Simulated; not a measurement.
# C2H4OS: single points with varied inputs

How do the results and run time of C2H4OS respond when the settings are drawn wide?

The runs use an electronic-structure code, Gaussian basis; the settings change from run to run.

**1. The geometry**

The structure was relaxed beforehand with PBE0-D4 in a triple-zeta def2 set.

SMILES `C=C(O)S`, 8 atoms, charge 0, spin multiplicity 1.

Atoms are counted from 1 here; the program's logs count them from 0.

Bond lengths: C1–C2 1.328 Å, C1–H5 1.083 Å, C1–H6 1.079 Å, C2–O3 1.355 Å, C2–S4 1.767 Å, O3–H7 0.963 Å, S4–H8 1.347 Å. Angles: C2–C1–H5 120.0°, C2–C1–H6 120.5°, H5–C1–H6 119.5°, C1–C2–O3 121.8°, C1–C2–S4 121.7°, O3–C2–S4 116.5°, C2–O3–H7 108.6°, C2–S4–H8 96.3°.

**2. wB97X-V/aug-cc-pVDZ**

Set apart from the defaults: relativity set to none.

File in.yaml:

```yaml
crystal:
  periodic: [false, false, false]
  atoms:
    - {symbol: C, position_ang: [-0.672027, 1.056104, -0.360906]}
    - {symbol: C, position_ang: [0.108292, 0.045530, 0.002755]}
    - {symbol: O, position_ang: [1.338435, -0.136197, -0.535686]}
    - {symbol: S, position_ang: [-0.378021, -1.095406, 1.261888]}
    - {symbol: H, position_ang: [-0.297693, 1.811826, -1.039833]}
    - {symbol: H, position_ang: [-1.684086, 1.126283, 0.006321]}
    - {symbol: H, position_ang: [1.868739, -0.654173, 0.078586]}
    - {symbol: H, position_ang: [-0.191340, -2.210968, 0.530977]}
basis:
  gaussian: {orbitals: aug-cc-pVDZ}
hamiltonian: {xc: {name: wB97X-V}, pseudopotentials: {relativity: none}}
output: {forces: true}
```

Command:

```bash
$ dft run in.yaml --threads 2 --pin off --events-out ev --progress --plain --max-ram 4352MiB
```

The log of the run (excerpt; [...] marks lines left out):

```text
Functional definition: wB97X-V
  name "wB97X-V"
  cite "Mardirossian & Head-Gordon, Phys. Chem. Chem. Phys. 16, 9904 (2014) doi:10.1039/C3CP54374A"
  cite "Becke, J. Chem. Phys. 107, 8554 (1997) doi:10.1063/1.475007"
  cite "Vydrov & Van Voorhis, J. Chem. Phys. 133, 244103 (2010) doi:10.1063/1.3521275"
[...]
      + integral(e_c_pw_opposite_spin*poly(b97_u_opposite, cos0, cos1)) + vv10(b, c)
1312 factors; integrals over basis functions are off by at most 8.3e-4 eV
528 factors; integrals over basis functions are off by at most 8.0e-6 eV
[...]
mean field -15018.53835736 eV, -551.9211047021 hartree, gradient 3.6e-5 eV, S^2 0.000000; 0 other end points of the search recorded, 0 dependent functions left out
[...]
reference -15018.53835371 eV, -551.9211045679 hartree; 20, 20 occupied and 112, 112 virtual orbitals, 1312 factors
Total energy: -15018.53835371 eV, -551.9211045679 hartree
Atom 0 at    -0.672027     1.056104    -0.360906 Å, force    -0.104838     0.212070    -0.116264 eV/Å
Atom 1 at     0.108292     0.045530     0.002755 Å, force    -0.158288     0.015395     0.064667 eV/Å
Atom 2 at     1.338435    -0.136197    -0.535686 Å, force     0.463206    -0.018656    -0.247255 eV/Å
Atom 3 at    -0.378021    -1.095406     1.261888 Å, force    -0.127902    -0.162255     0.453391 eV/Å
Atom 4 at    -0.297693     1.811826    -1.039833 Å, force     0.094441     0.194094    -0.203677 eV/Å
Atom 5 at    -1.684086     1.126283     0.006321 Å, force    -0.286786     0.024851     0.122193 eV/Å
Atom 6 at     1.868739    -0.654173     0.078586 Å, force     0.109166    -0.065636     0.043998 eV/Å
Atom 7 at    -0.191340    -2.210968     0.530977 Å, force     0.011002    -0.199862    -0.117053 eV/Å
Dipole moment:     0.087058    -0.190882     0.042912 e Å
```

It took 9.5 s on 2 threads of Arm Neoverse V1, shared host.

Largest force 0.525 eV/Å, dipole 1.03 D.

**3. RPBE/def2-TZVPD**

Options: atoms shaken by 0.15 Å, the search for lower states set to off.

File in.yaml:

```yaml
crystal:
  periodic: [false, false, false]
  atoms:
    - {symbol: C, position_ang: [-0.810004, 0.937791, -0.592134]}
    - {symbol: C, position_ang: [0.226954, -0.208710, -0.010811]}
    - {symbol: O, position_ang: [1.174047, -0.146787, -0.743166]}
    - {symbol: S, position_ang: [-0.557017, -1.072417, 1.023104]}
    - {symbol: H, position_ang: [-0.409736, 1.850890, -1.259974]}
    - {symbol: H, position_ang: [-2.114841, 1.093902, -0.005868]}
    - {symbol: H, position_ang: [1.873969, -0.493734, 0.060872]}
    - {symbol: H, position_ang: [-0.303869, -2.027696, 0.748520]}
basis:
  gaussian: {orbitals: def2-TZVPD}
hamiltonian: {xc: {name: RPBE}}
scf: {lower_state_search: off}
```

Launched as before.

The log of the run (excerpt; [...] marks lines left out):

```text
Functional definition: RPBE
  name "RPBE"
  cite "Hammer, Hansen & Nørskov, Phys. Rev. B 59, 7413 (1999) doi:10.1103/PhysRevB.59.7413"
  cite "Perdew, Burke & Ernzerhof, Phys. Rev. Lett. 77, 3865 (1996) doi:10.1103/PhysRevLett.77.3865"
[...]
1029 factors; their error is unknown
[...]
mean field -15014.03882860 eV, -551.7557500701 hartree, gradient 2.9e-6 eV, S^2 0.000000; 0 other end points of the search recorded, 0 dependent functions left out
reference -15014.03888866 eV, -551.7557522773 hartree; 20, 20 occupied and 176, 176 virtual orbitals, 1029 factors
Total energy: -15014.03888866 eV, -551.7557522773 hartree
Checks for a lower state left out: stability, starts, cluster_reference, orbital_swaps, neighbouring_geometries, increment
```

Wall time 1.7 s (2 threads of Arm Neoverse V1, shared host).

**4. r2SCAN0/cc-pVTZ**

Set apart from the defaults: atoms shaken by 0.15 Å, D4 dispersion, high accuracy, the search for lower states set to light.

File in.yaml:

```yaml
crystal:
  periodic: [false, false, false]
  atoms:
    - {symbol: C, position_ang: [-0.866833, 1.019879, -0.319833]}
    - {symbol: C, position_ang: [0.083025, 0.045243, -0.172727]}
    - {symbol: O, position_ang: [1.069158, -0.035789, -0.557604]}
    - {symbol: S, position_ang: [-0.385197, -1.066140, 1.123801]}
    - {symbol: H, position_ang: [-0.218471, 1.923505, -1.193759]}
    - {symbol: H, position_ang: [-1.615471, 0.900956, 0.124338]}
    - {symbol: H, position_ang: [1.770281, -0.751316, 0.136731]}
    - {symbol: H, position_ang: [-0.171545, -2.152207, 0.374462]}
basis:
  gaussian: {orbitals: cc-pVTZ}
hamiltonian: {xc: {name: r2SCAN0}, dispersion: d4}
accuracy: high
scf: {lower_state_search: light}
```

The command is unchanged.

The log of the run (excerpt; [...] marks lines left out):

```text
Functional definition: r2SCAN0
  name "r2SCAN0"
  cite "Bursch, Neugebauer, Ehlert & Grimme, J. Chem. Phys. 156, 134105 (2022) doi:10.1063/5.0086040"
  cite "Furness, Kaplan, Ning, Perdew & Sun, J. Phys. Chem. Lett. 11, 8208 (2020) doi:10.1021/acs.jpclett.0c02405"
  cite "Furness, Kaplan, Ning, Perdew & Sun, J. Phys. Chem. Lett. 11, 9248 (2020) doi:10.1021/acs.jpclett.0c03077"
  parent r2scan
[...]
3216 factors; integrals over basis functions are off by at most 3.7e-9 eV
[...]
mean field -15012.51673004 eV, -551.6998139795 hartree, gradient 2.2e-8 eV, S^2 0.000000; 0 other end points of the search recorded, 0 dependent functions left out
reference -15012.51673063 eV, -551.6998140012 hartree; 20, 20 occupied and 160, 160 virtual orbitals, 3216 factors
Total energy: -15012.56036259 eV, -551.7014174462 hartree
```

It took 21 s on 2 threads of Arm Neoverse V1, shared host; peak memory 0.94 GiB.

**5. LC-wPBE/def2-TZVPP**

Set apart from the defaults: unrestricted orbitals, a point charge of 0.50 e beside it.

File in.yaml:

```yaml
crystal:
  periodic: [false, false, false]
  atoms:
    - {symbol: C, position_ang: [-0.672027, 1.056104, -0.360906]}
    - {symbol: C, position_ang: [0.108292, 0.045530, 0.002755]}
    - {symbol: O, position_ang: [1.338435, -0.136197, -0.535686]}
    - {symbol: S, position_ang: [-0.378021, -1.095406, 1.261888]}
    - {symbol: H, position_ang: [-0.297693, 1.811826, -1.039833]}
    - {symbol: H, position_ang: [-1.684086, 1.126283, 0.006321]}
    - {symbol: H, position_ang: [1.868739, -0.654173, 0.078586]}
    - {symbol: H, position_ang: [-0.191340, -2.210968, 0.530977]}
basis:
  gaussian: {orbitals: def2-TZVPP, point_charges: [{charge: 0.50, position_ang: [6.396, 0.259, 0.762]}]}
magnetization: {spin_polarized: true, initial_magnetization: 0}
hamiltonian: {xc: {name: LC-wPBE}}
output: {forces: true}
```

The command is unchanged.

The log of the run (excerpt; [...] marks lines left out):

```text
Functional definition: LC-wPBE
  name "LC-wPBE"
  cite "Vydrov & Scuseria, J. Chem. Phys. 125, 234109 (2006) doi:10.1063/1.2409292"
  cite "Heyd & Scuseria, J. Chem. Phys. 120, 7274 (2004) doi:10.1063/1.1668634"
  cite "Ernzerhof & Perdew, J. Chem. Phys. 109, 3313 (1998) doi:10.1063/1.476928"
  cite "Perdew, Burke & Ernzerhof, Phys. Rev. Lett. 77, 3865 (1996) doi:10.1103/PhysRevLett.77.3865"
  parent pbe
[...]
1031 factors; their error is unknown
303 factors; integrals over basis functions are off by at most 2.0e-5 eV
[...]
mean field -15017.10067915 eV, -551.8682710025 hartree, gradient 4.0e-5 eV, S^2 0.000000; 0 other end points of the search recorded, 0 dependent functions left out
[...]
reference -15017.10067916 eV, -551.8682710027 hartree; 20, 20 occupied and 171, 171 virtual orbitals, 1031 factors
Total energy: -15017.10067916 eV, -551.8682710027 hartree
Atom 0 at    -0.672027     1.056104    -0.360906 Å, force     0.298581    -0.299349     0.081204 eV/Å
Atom 1 at     0.108292     0.045530     0.002755 Å, force    -0.608247     0.312525     0.060039 eV/Å
Atom 2 at     1.338435    -0.136197    -0.535686 Å, force     0.366663    -0.075980     0.065293 eV/Å
Atom 3 at    -0.378021    -1.095406     1.261888 Å, force     0.142111    -0.093896    -0.225279 eV/Å
Atom 4 at    -0.297693     1.811826    -1.039833 Å, force    -0.029663    -0.052743     0.002373 eV/Å
Atom 5 at    -1.684086     1.126283     0.006321 Å, force     0.035564     0.000227     0.015978 eV/Å
Atom 6 at     1.868739    -0.654173     0.078586 Å, force    -0.166522     0.019805    -0.092234 eV/Å
Atom 7 at    -0.191340    -2.210968     0.530977 Å, force    -0.049780     0.173415     0.097659 eV/Å
Dipole moment:     0.019664    -0.197411     0.052588 e Å
```

It took 5.5 s on 2 threads of Arm Neoverse V1, shared host.

Largest force 0.686 eV/Å, dipole 0.99 D, ⟨S²⟩ 0.000.

**6. rPW86-PBE/STO-3G**

This run has charge +1, multiplicity 2, relativity set to scalar, high accuracy.

Changes to in.yaml since step 5:

```diff
@@ -12,5 +12,6 @@
 basis:
-  gaussian: {orbitals: def2-TZVPP, point_charges: [{charge: 0.50, position_ang: [6.396, 0.259, 0.762]}]}
-magnetization: {spin_polarized: true, initial_magnetization: 0}
-hamiltonian: {xc: {name: LC-wPBE}}
-output: {forces: true}
+  gaussian: {orbitals: STO-3G}
+total_charge: 1
+magnetization: {spin_polarized: true, initial_magnetization: 1}
+hamiltonian: {xc: {name: rPW86-PBE}, pseudopotentials: {relativity: scalar}}
+accuracy: high
```

Same command.

The log of the run:

```text
Functional definition: rPW86-PBE
  name "rPW86-PBE"
  cite "Murray, Lee & Langreth, J. Chem. Theory Comput. 5, 2754 (2009) doi:10.1021/ct900365q"
  cite "Perdew, Burke & Ernzerhof, Phys. Rev. Lett. 77, 3865 (1996) doi:10.1103/PhysRevLett.77.3865"
  parent pbe
  exchange = rpw86_x
  correlation = pbe_c
552 factors; integrals over basis functions are off by at most 1.4e-8 eV
mean field evaluation 1: about -14875.3159 eV, gradient 2.3e1 eV
mean field evaluation 2: about -14815.7678 eV, gradient 8.9e1 eV
mean field evaluation 4: about -14880.1398 eV, gradient 7.6e0 eV
mean field evaluation 8: about -14880.5478 eV, gradient 2.5e-1 eV
mean field evaluation 16: about -14880.4662 eV, gradient 1.6e-4 eV
mean field -14880.46615840 eV, -546.8470449790 hartree, gradient 4.1e-8 eV, S^2 0.757390; 1 other end points of the search recorded, 0 dependent functions left out
reference -14880.46616680 eV, -546.8470452878 hartree; 20, 19 occupied and 8, 9 virtual orbitals, 552 factors
Total energy: -14880.46616680 eV, -546.8470452878 hartree
Relativity: scalar
```

Wall time 10 s (2 threads of Arm Neoverse V1, shared host).

⟨S²⟩ 0.757.

**7. B97/aug-cc-pVDZ**

Set apart from the defaults: the search for lower states set to light.

Changes to in.yaml since step 6:

```diff
@@ -12,6 +12,4 @@
 basis:
-  gaussian: {orbitals: STO-3G}
-total_charge: 1
-magnetization: {spin_polarized: true, initial_magnetization: 1}
-hamiltonian: {xc: {name: rPW86-PBE}, pseudopotentials: {relativity: scalar}}
-accuracy: high
+  gaussian: {orbitals: aug-cc-pVDZ}
+hamiltonian: {xc: {name: B97}}
+scf: {lower_state_search: light}
```

Same command.

The log of the run (excerpt; [...] marks lines left out):

```text
Functional definition: B97
  name "B97"
  cite "Becke, J. Chem. Phys. 107, 8554 (1997) doi:10.1063/1.475007"
[...]
      + integral(e_c_pw_opposite_spin*poly(b97_u_opposite, cos0, cos1, cos2))
1235 factors; their error is unknown
[...]
mean field -15018.69447627 eV, -551.9268419661 hartree, gradient 3.4e-5 eV, S^2 0.000000; 0 other end points of the search recorded, 0 dependent functions left out
reference -15018.69452482 eV, -551.9268437505 hartree; 20, 20 occupied and 112, 112 virtual orbitals, 1235 factors
Total energy: -15018.69452482 eV, -551.9268437505 hartree
```

It took 5 s on 2 threads of Arm Neoverse V1, shared host.

**8. B97/aug-cc-pVDZ**

This run has relativity set to none.

Changes to in.yaml since step 7:

```diff
@@ -13,3 +13,3 @@
   gaussian: {orbitals: aug-cc-pVDZ}
-hamiltonian: {xc: {name: B97}}
-scf: {lower_state_search: light}
+hamiltonian: {xc: {name: B97}, pseudopotentials: {relativity: none}}
+output: {forces: true}
```

Same command.

The log of the run (excerpt; [...] marks lines left out):

```text
Functional definition: B97
  name "B97"
  cite "Becke, J. Chem. Phys. 107, 8554 (1997) doi:10.1063/1.475007"
[...]
      + integral(e_c_pw_opposite_spin*poly(b97_u_opposite, cos0, cos1, cos2))
1312 factors; integrals over basis functions are off by at most 8.3e-4 eV
[...]
mean field -15018.69491289 eV, -551.9268580116 hartree, gradient 3.3e-5 eV, S^2 0.000000; 0 other end points of the search recorded, 0 dependent functions left out
[...]
reference -15018.69496145 eV, -551.9268597961 hartree; 20, 20 occupied and 112, 112 virtual orbitals, 1312 factors
Total energy: -15018.69496145 eV, -551.9268597961 hartree
Atom 0 at    -0.672027     1.056104    -0.360906 Å, force    -0.339580     0.487363    -0.194342 eV/Å
Atom 1 at     0.108292     0.045530     0.002755 Å, force     0.166214    -0.114402    -0.006073 eV/Å
Atom 2 at     1.338435    -0.136197    -0.535686 Å, force     0.456773     0.010790    -0.312248 eV/Å
Atom 3 at    -0.378021    -1.095406     1.261888 Å, force    -0.251398    -0.192049     0.737201 eV/Å
Atom 4 at    -0.297693     1.811826    -1.039833 Å, force     0.076030     0.219236    -0.189258 eV/Å
Atom 5 at    -1.684086     1.126283     0.006321 Å, force    -0.279873     0.041219     0.083567 eV/Å
Atom 6 at     1.868739    -0.654173     0.078586 Å, force     0.132814    -0.091004     0.067827 eV/Å
Atom 7 at    -0.191340    -2.210968     0.530977 Å, force     0.039019    -0.361153    -0.186673 eV/Å
Dipole moment:     0.093045    -0.184390     0.042793 e Å
```

Wall time 6.5 s (2 threads of Arm Neoverse V1, shared host).

Largest force 0.802 eV/Å, dipole 1.01 D.

**9. wPBEh/cc-pVTZ**

This run has atoms shaken by 0.03 Å, density fitting with cc-pVTZ-jkfit, relativity set to none.

File in.yaml:

```yaml
crystal:
  periodic: [false, false, false]
  atoms:
    - {symbol: C, position_ang: [-0.687958, 1.069922, -0.327515]}
    - {symbol: C, position_ang: [0.118860, 0.050159, 0.013661]}
    - {symbol: O, position_ang: [1.322743, -0.106903, -0.526828]}
    - {symbol: S, position_ang: [-0.399562, -1.066736, 1.306818]}
    - {symbol: H, position_ang: [-0.383774, 1.871796, -1.063251]}
    - {symbol: H, position_ang: [-1.684624, 1.204316, 0.007179]}
    - {symbol: H, position_ang: [1.876977, -0.659181, 0.103575]}
    - {symbol: H, position_ang: [-0.214330, -2.254183, 0.526613]}
basis:
  gaussian: {orbitals: cc-pVTZ, fitting: {mean_field: cc-pVTZ-jkfit}}
hamiltonian: {xc: {name: wPBEh}, pseudopotentials: {relativity: none}}
```

Same command.

The log of the run (excerpt; [...] marks lines left out):

```text
Functional definition: wPBEh
  name "wPBEh"
  cite "Heyd, Scuseria & Ernzerhof, J. Chem. Phys. 118, 8207 (2003) doi:10.1063/1.1564060"
  cite "Krukau, Vydrov, Izmaylov & Scuseria, J. Chem. Phys. 125, 224106 (2006) doi:10.1063/1.2404663"
  cite "Heyd & Scuseria, J. Chem. Phys. 120, 7274 (2004) doi:10.1063/1.1668634"
  cite "Ernzerhof & Perdew, J. Chem. Phys. 109, 3313 (1998) doi:10.1063/1.476928"
  cite "Perdew, Burke & Ernzerhof, Phys. Rev. Lett. 77, 3865 (1996) doi:10.1103/PhysRevLett.77.3865"
  parent pbe
[...]
478 factors; integrals over basis functions are off by at most 7.2e-1 eV
478 factors; integrals over basis functions are off by at most 1.8e-7 eV
[...]
mean field -15014.95327191 eV, -551.7893552420 hartree, gradient 7.8e-5 eV, S^2 0.000000; 0 other end points of the search recorded, 0 dependent functions left out
reference -15014.95330469 eV, -551.7893564466 hartree; 20, 20 occupied and 160, 160 virtual orbitals, 478 factors
Total energy: -15014.95330469 eV, -551.7893564466 hartree
```

Wall time 2.7 s (2 threads of Arm Neoverse V1, shared host).

**10. RPBE/def2-TZVPD**

File in.yaml:

```yaml
crystal:
  periodic: [false, false, false]
  atoms:
    - {symbol: C, position_ang: [-0.672027, 1.056104, -0.360906]}
    - {symbol: C, position_ang: [0.108292, 0.045530, 0.002755]}
    - {symbol: O, position_ang: [1.338435, -0.136197, -0.535686]}
    - {symbol: S, position_ang: [-0.378021, -1.095406, 1.261888]}
    - {symbol: H, position_ang: [-0.297693, 1.811826, -1.039833]}
    - {symbol: H, position_ang: [-1.684086, 1.126283, 0.006321]}
    - {symbol: H, position_ang: [1.868739, -0.654173, 0.078586]}
    - {symbol: H, position_ang: [-0.191340, -2.210968, 0.530977]}
basis:
  gaussian: {orbitals: def2-TZVPD}
hamiltonian: {xc: {name: RPBE}}
```

Same command.

The log of the run:

```text
Functional definition: RPBE
  name "RPBE"
  cite "Hammer, Hansen & Nørskov, Phys. Rev. B 59, 7413 (1999) doi:10.1103/PhysRevB.59.7413"
  cite "Perdew, Burke & Ernzerhof, Phys. Rev. Lett. 77, 3865 (1996) doi:10.1103/PhysRevLett.77.3865"
  parameter kappa = 0.804
  parameter beta = 0.06672455060314922
  exchange = rpbe_x(kappa = kappa, mu = beta*pi^2/3)
  correlation = pbe_c(beta = beta)
1029 factors; their error is unknown
mean field evaluation 1: about -15011.1155 eV, gradient 7.1e1 eV
mean field evaluation 2: about -14943.4455 eV, gradient 1.6e2 eV
mean field evaluation 4: about -15020.7599 eV, gradient 2.4e1 eV
mean field evaluation 8: about -15022.1095 eV, gradient 1.4e-1 eV
mean field evaluation 16: about -15022.0882 eV, gradient 1.0e-3 eV
mean field -15022.08824893 eV, -552.0515608109 hartree, gradient 4.5e-5 eV, S^2 0.000000; 0 other end points of the search recorded, 0 dependent functions left out
reference -15022.08830926 eV, -552.0515630281 hartree; 20, 20 occupied and 176, 176 virtual orbitals, 1029 factors
Total energy: -15022.08830926 eV, -552.0515630281 hartree
```

It took 2.8 s on 2 threads of Arm Neoverse V1, shared host.

**11. All runs side by side**

| level | charge | multiplicity | geometry | functions | energy (eV) | time |
| --- | --- | --- | --- | --- | --- | --- |
| wB97X-V/aug-cc-pVDZ | 0 | 1 | relaxed | 132 | -15018.538 | 9.5 s |
| RPBE/def2-TZVPD | 0 | 1 | shaken | 196 | -15014.039 | 1.7 s |
| r2SCAN0/cc-pVTZ | 0 | 1 | shaken | 180 | -15012.560 | 21 s |
| LC-wPBE/def2-TZVPP | 0 | 1 | relaxed, point charge | 191 | -15017.101 | 5.5 s |
| rPW86-PBE/STO-3G | 1 | 2 | relaxed | 28 | -14880.466 | 10 s |
| B97/aug-cc-pVDZ | 0 | 1 | relaxed | 132 | -15018.695 | 5 s |
| B97/aug-cc-pVDZ | 0 | 1 | relaxed | 132 | -15018.695 | 6.5 s |
| wPBEh/cc-pVTZ | 0 | 1 | shaken | 180 | -15014.953 | 2.7 s |
| RPBE/def2-TZVPD | 0 | 1 | relaxed | 196 | -15022.088 | 2.8 s |

**12. Outcome**

```
                                         quantity                   value
                                             runs                       9
                                         quickest  RPBE/def2-TZVPD, 1.7 s
                                          slowest   r2SCAN0/cc-pVTZ, 21 s
spread of total energies, same state and geometry                  3.5 eV
                  dipole, same state and geometry          1.01 to 1.03 D
```

What this shows: r2SCAN0/cc-pVTZ took 12 times as long as RPBE/def2-TZVPD. The jobs differ in tasks and options as well as level. The totals spread over 4 eV; they can't be compared across methods or bases. At the PBE0-D4/def2-TZVP geometry and in the same state, runs without warnings or point charges leave forces up to 0.80 eV/Å (B97/aug-cc-pVDZ).
